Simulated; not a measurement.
# BNH (quartet): correlated methods under varied settings

Aim: run BNH (quartet) at one geometry under a spread of methods and options, and see what each costs and gives.

Program: an electronic-structure code, Gaussian basis. Level of theory: the settings change from run to run. These are calculated values, not measurements.

17 further runs of the same task are left out: 11 that didn't finish, 6 set aside as unsound or not needed.

### Step 1. The geometry

The geometry is a PBE0/def2-TZVP stationary point (not a proven minimum) of the parent state, kept for this charge and spin.

3 atoms, charge 0, spin multiplicity 4.

Atoms are counted from 1 here; the program's logs count them from 0.

Bond lengths: B1–N2 1.306 Å, B1–H3 1.174 Å. Angles: N2–B1–H3 180.0°.

### Step 2. MRCISD+Q(relaxed)(5,4)/6-31G

Contents of in.yaml:

```yaml
crystal:
  periodic: [false, false, false]
  atoms:
    - {symbol: B, position_ang: [0.000000, 0.000000, 0.043923]}
    - {symbol: N, position_ang: [0.000000, 0.000000, -1.261739]}
    - {symbol: H, position_ang: [0.000000, 0.000000, 1.217815]}
basis:
  gaussian: {orbitals: 6-31G, fitting: {mean_field: def2-universal-jkfit}}
magnetization: {spin_polarized: false, initial_magnetization: 3}
correlation: {method: fic_mrcisd_q_relaxed, electrons: outside_noble_gas, active_space: {window: {electrons: 5, orbitals: 4}}}
```

Run with:

```
$ dft run in.yaml --threads 1 --pin off --events-out ev --progress --plain --max-ram 2393MiB
```

What it wrote:

```text
Functional definition: HF
  name "HF"
  cite "Fock, Z. Phys. 61, 126 (1930) doi:10.1007/BF01340294"
  parent pbe
  exchange = exact_x
  correlation = 0
170 factors; integrals over basis functions are off by at most 3.3e-2 eV
mean field evaluation 1: about -2161.2541 eV, gradient 1.2e1 eV
mean field evaluation 2: about -2161.9346 eV, gradient 4.1e0 eV
mean field evaluation 4: about -2161.9933 eV, gradient 2.4e-1 eV
mean field evaluation 8: about -2161.9871 eV, gradient 7.0e-1 eV
mean field evaluation 16: about -2161.9893 eV, gradient 7.0e-1 eV
mean field -2161.99359492 eV, -79.4517991613 hartree, gradient 1.8e-6 eV, S^2 3.750000; 3 other end points of the search recorded, 0 dependent functions left out
reference -2161.99359492 eV, -79.4517991613 hartree; 8, 5 occupied and 12, 15 virtual orbitals, 170 factors
state -2161.99359492 eV, -79.4517991613 hartree
contracted CI cycle   1: correlation 0.00000000 eV, 0.0000000000 hartree, residual 1.34e1 eV
contracted CI cycle   2: correlation -2.73877436 eV, -0.1006481015 hartree, residual 1.89e0 eV
contracted CI cycle   3: correlation -2.81583529 eV, -0.1034800383 hartree, residual 4.77e-1 eV
contracted CI cycle   4: correlation -2.82090193 eV, -0.1036662339 hartree, residual 1.45e-1 eV
contracted CI cycle   5: correlation -2.82140535 eV, -0.1036847342 hartree, residual 4.47e-2 eV
contracted CI cycle   6: correlation -2.82144750 eV, -0.1036862831 hartree, residual 1.42e-2 eV
contracted CI cycle   7: correlation -2.82145091 eV, -0.1036864085 hartree, residual 3.91e-3 eV
contracted CI cycle   8: correlation -2.82145118 eV, -0.1036864184 hartree, residual 1.09e-3 eV
state -2161.99359492 eV, -79.4517991613 hartree; corrected -2164.98021770 eV, -79.5615555240 hartree
WARN: 1 active orbitals are nearly empty or full. The corrections depend on them more than the energy does, and are more stable in an active space without them
Total energy: -2164.98021770 eV, -79.5615555240 hartree
```

It took 0.48 s on 1 thread of Arm Neoverse V1, shared host.

From the report: 1 determinant; active occupations 2.00, 1.00, 1.00, 1.00. The report marks this result as in doubt.

### Step 3. CCSDT on ROHF/6-31G

Contents of in.yaml:

```yaml
crystal:
  periodic: [false, false, false]
  atoms:
    - {symbol: B, position_ang: [0.000000, 0.000000, 0.043923]}
    - {symbol: N, position_ang: [0.000000, 0.000000, -1.261739]}
    - {symbol: H, position_ang: [0.000000, 0.000000, 1.217815]}
basis:
  gaussian: {orbitals: 6-31G}
magnetization: {spin_polarized: false, initial_magnetization: 3}
correlation: {method: ccsdt, electrons: outside_noble_gas, diis_vectors: 1}
```

Launched as before.

What it wrote:

```text
Functional definition: HF
  name "HF"
  cite "Fock, Z. Phys. 61, 126 (1930) doi:10.1007/BF01340294"
  parent pbe
  exchange = exact_x
  correlation = 0
448 factors; integrals over basis functions are off by at most 7.3e-8 eV
mean field evaluation 1: about -2161.2512 eV, gradient 1.2e1 eV
mean field evaluation 2: about -2161.2535 eV, gradient 1.2e1 eV
mean field evaluation 4: about -2161.9878 eV, gradient 1.1e0 eV
mean field evaluation 8: about -2161.9942 eV, gradient 6.4e-4 eV
mean field evaluation 16: about -2160.9905 eV, gradient 9.0e0 eV
mean field evaluation 32: about -2161.9900 eV, gradient 6.3e-1 eV
mean field evaluation 64: about -2160.9046 eV, gradient 1.0e-4 eV
mean field evaluation 96: about -2155.2741 eV, gradient 3.4e0 eV
mean field evaluation 128: about -2154.3286 eV, gradient 1.2e1 eV
mean field evaluation 160: about -2160.9046 eV, gradient 1.1e-3 eV
mean field evaluation 192: about -2160.3302 eV, gradient 9.6e-3 eV
mean field -2161.99420753 eV, -79.4518216746 hartree, gradient 4.0e-6 eV, S^2 3.750000; 5 other end points of the search recorded, 0 dependent functions left out
mean field evaluation 224: about -2161.0514 eV, gradient 8.0e-2 eV
determinant -2161.99420753 eV, -79.4518216746 hartree, with singles and doubles -2164.92930871 eV, -79.5596846534 hartree
determinant -2160.90461628 eV, -79.4117799344 hartree, with singles and doubles -2164.18408617 eV, -79.5322982300 hartree
determinant -2160.33016903 eV, -79.3906693874 hartree, with singles and doubles -2163.38027012 eV, -79.5027585349 hartree
2 core orbitals not correlated: weight in the atoms' cores, before any rotation towards them, 1.000 or more for the frozen orbitals, at most 0.000 for the correlated occupied ones
reference -2161.99420753 eV, -79.4518216746 hartree; 6, 3 occupied and 12, 15 virtual orbitals, 448 factors
second order -2.20534395 eV of doubles, -0.08911650 eV of singles
cycle   1  -2.71735123 eV  change   -4.2e-1 eV  update   5.5e-2
cycle   2  -2.94839109 eV  change   -2.3e-1 eV  update   2.5e-2
cycle   3  -2.97789625 eV  change   -3.0e-2 eV  update   9.5e-3
cycle   4  -2.98459809 eV  change   -6.7e-3 eV  update   4.6e-3
cycle   5  -2.98448338 eV  change    1.1e-4 eV  update   2.8e-3
cycle   6  -2.98564425 eV  change   -1.2e-3 eV  update   1.8e-3
cycle   7  -2.98596820 eV  change   -3.2e-4 eV  update   1.3e-3
cycle   8  -2.98668118 eV  change   -7.1e-4 eV  update   9.4e-4
cycle   9  -2.98703664 eV  change   -3.6e-4 eV  update   7.0e-4
cycle  10  -2.98739491 eV  change   -3.6e-4 eV  update   5.1e-4
cycle  11  -2.98751188 eV  change   -1.2e-4 eV  update   3.8e-4
cycle  12  -2.98766690 eV  change   -1.6e-4 eV  update   2.9e-4
cycle  13  -2.98775050 eV  change   -8.4e-5 eV  update   2.3e-4
cycle  14  -2.98784401 eV  change   -9.4e-5 eV  update   1.7e-4
cycle  15  -2.98787316 eV  change   -2.9e-5 eV  update   1.3e-4
cycle  16  -2.98791129 eV  change   -3.8e-5 eV  update   1.0e-4
cycle  17  -2.98792963 eV  change   -1.8e-5 eV  update   8.0e-5
cycle  18  -2.98795621 eV  change   -2.7e-5 eV  update   6.3e-5
cycle  19  -2.98796558 eV  change   -9.4e-6 eV  update   4.9e-5
cycle  20  -2.98797747 eV  change   -1.2e-5 eV  update   3.8e-5
cycle  21  -2.98798170 eV  change   -4.2e-6 eV  update   3.0e-5
cycle  22  -2.98798938 eV  change   -7.7e-6 eV  update   2.4e-5
cycle  23  -2.98799254 eV  change   -3.2e-6 eV  update   1.9e-5
cycle  24  -2.98799688 eV  change   -4.3e-6 eV  update   1.5e-5
cycle  25  -2.98799790 eV  change   -1.0e-6 eV  update   1.2e-5
cycle  26  -2.98800021 eV  change   -2.3e-6 eV  update   9.6e-6
cycle  27  -2.98800116 eV  change   -9.5e-7 eV  update   7.8e-6
cycle  28  -2.98800281 eV  change   -1.6e-6 eV  update   6.2e-6
cycle  29  -2.98800310 eV  change   -2.9e-7 eV  update   4.9e-6
cycle  30  -2.98800389 eV  change   -7.9e-7 eV  update   3.9e-6
cycle  31  -2.98800408 eV  change   -1.9e-7 eV  update   3.2e-6
cycle  32  -2.98800471 eV  change   -6.3e-7 eV  update   2.6e-6
cycle  33  -2.98800482 eV  change   -1.1e-7 eV  update   2.1e-6
cycle  34  -2.98800512 eV  change   -3.0e-7 eV  update   1.6e-6
cycle  35  -2.98800515 eV  change   -2.9e-8 eV  update   1.3e-6
cycle  36  -2.98800537 eV  change   -2.2e-7 eV  update   1.1e-6
Total energy: -2164.98221290 eV, -79.5616288464 hartree
```

It took 1.7 s on 1 thread of Arm Neoverse V1, shared host.

From the report: correlation -2.9880 eV; T1 0.022; largest double amplitude 0.06.

### Step 4. NEVPT4(SD)(5,5)/cc-pVDZ

Edit in.yaml of step 3 so:

```diff
@@ -7,4 +7,4 @@
 basis:
-  gaussian: {orbitals: 6-31G}
+  gaussian: {orbitals: cc-pVDZ}
 magnetization: {spin_polarized: false, initial_magnetization: 3}
-correlation: {method: ccsdt, electrons: outside_noble_gas, diis_vectors: 1}
+correlation: {method: fic_nevpt4_sd, electrons: outside_noble_gas, active_space: {window: {electrons: 5, orbitals: 5}, states: [{multiplicity: 4, weights: [1, 0.5]}, {multiplicity: 6, weights: [1]}]}}
```

Same command.

What it wrote:

```text
Functional definition: HF
  name "HF"
  cite "Fock, Z. Phys. 61, 126 (1930) doi:10.1007/BF01340294"
  parent pbe
  exchange = exact_x
  correlation = 0
577 factors; integrals over basis functions are off by at most 1.9e-7 eV
mean field evaluation 1: about -2162.2401 eV, gradient 1.2e1 eV
mean field evaluation 2: about -2162.2416 eV, gradient 1.2e1 eV
mean field evaluation 4: about -2163.0277 eV, gradient 1.2e0 eV
mean field evaluation 8: about -2163.0359 eV, gradient 5.2e-4 eV
mean field evaluation 16: about -2161.1313 eV, gradient 1.9e-1 eV
mean field evaluation 32: about -2162.0937 eV, gradient 3.3e0 eV
mean field -2163.03585289 eV, -79.4901014352 hartree, gradient 1.4e-6 eV, S^2 3.750000; 6 other end points of the search recorded, 0 dependent functions left out
reference -2163.03585289 eV, -79.4901014352 hartree; 8, 5 occupied and 25, 28 virtual orbitals, 577 factors
state -2162.82150404 eV, -79.4822242603 hartree
state -2162.72920075 eV, -79.4788321771 hartree
state -2162.82150404 eV, -79.4822242603 hartree; corrected -2168.19011437 eV, -79.6795170512 hartree
state -2162.72920075 eV, -79.4788321771 hartree; corrected -2168.19481657 eV, -79.6796898536 hartree
state -2155.97417887 eV, -79.2305897017 hartree
state -2155.97417887 eV, -79.2305897017 hartree; corrected -2161.14758222 eV, -79.4207087683 hartree
Total energy: -2165.37404195 eV, -79.5760282985 hartree
```

Wall time 1.1 s (1 thread of Arm Neoverse V1, shared host).

From the report: 4 determinants; active occupations (of the averaged states) 1.60, 1.00, 1.00, 0.80, 0.60.

### Step 5. BCCD on UHF/6-31G

Contents of in.yaml:

```yaml
crystal:
  periodic: [false, false, false]
  atoms:
    - {symbol: B, position_ang: [0.000000, 0.000000, 0.043923]}
    - {symbol: N, position_ang: [0.000000, 0.000000, -1.261739]}
    - {symbol: H, position_ang: [0.000000, 0.000000, 1.217815]}
basis:
  gaussian: {orbitals: 6-31G}
magnetization: {spin_polarized: true, initial_magnetization: 3}
correlation: {method: bccd, electrons: valence}
scf: {omitted_lower_state_checks: [cluster_reference]}
```

Launched as before.

What it wrote:

```text
Functional definition: HF
  name "HF"
  cite "Fock, Z. Phys. 61, 126 (1930) doi:10.1007/BF01340294"
  parent pbe
  exchange = exact_x
  correlation = 0
these checks for a lower state are left out or cut short: cluster_reference
290 factors; integrals over basis functions are off by at most 2.0e-4 eV
mean field evaluation 1: about -2161.4869 eV, gradient 8.8e0 eV
mean field evaluation 2: about -2161.4903 eV, gradient 8.8e0 eV
mean field evaluation 4: about -2162.1564 eV, gradient 7.1e-1 eV
mean field evaluation 8: about -2162.1658 eV, gradient 2.7e-4 eV
mean field evaluation 16: about -2162.1658 eV, gradient 1.4e-6 eV
mean field evaluation 32: about -2161.0500 eV, gradient 2.6e-6 eV
mean field evaluation 64: about -2160.4092 eV, gradient 2.2e0 eV
mean field -2162.16582289 eV, -79.4581284224 hartree, gradient 2.5e-6 eV, S^2 3.774168; 11 other end points of the search recorded, 0 dependent functions left out
2 core orbitals not correlated: weight in the atoms' cores, before any rotation towards them, 1.000 or more for the frozen orbitals, at most 0.000 for the correlated occupied ones
reference -2162.16582289 eV, -79.4581284224 hartree; 6, 3 occupied and 12, 15 virtual orbitals, 290 factors
second order -2.16980682 eV of doubles, -0.00000000 eV of singles
cycle   1  -2.55903945 eV  change   -3.9e-1 eV  update   5.0e-2
cycle   2  -2.73353971 eV  change   -1.7e-1 eV  update   2.3e-2
cycle   3  -2.76105829 eV  change   -2.8e-2 eV  update   9.2e-3
cycle   4  -2.76061892 eV  change    4.4e-4 eV  update   3.5e-3
cycle   5  -2.76177915 eV  change   -1.2e-3 eV  update   1.4e-3
cycle   6  -2.76201362 eV  change   -2.3e-4 eV  update   5.3e-4
cycle   7  -2.76209368 eV  change   -8.0e-5 eV  update   2.3e-4
cycle   8  -2.76221532 eV  change   -1.2e-4 eV  update   9.3e-5
cycle   9  -2.76217522 eV  change    4.0e-5 eV  update   3.9e-5
cycle  10  -2.76217854 eV  change   -3.3e-6 eV  update   1.6e-5
cycle  11  -2.76217797 eV  change    5.7e-7 eV  update   6.0e-6
Total energy: -2164.92800086 eV, -79.5596365906 hartree
Checks for a lower state left out: cluster_reference
```

Wall time 0.45 s (1 thread of Arm Neoverse V1, shared host).

From the report: ⟨S²⟩ of the determinant 3.774 (pure quartet: 3.75); correlation -2.7622 eV; largest double amplitude 0.05.

(Continued in part 2 of 2.)
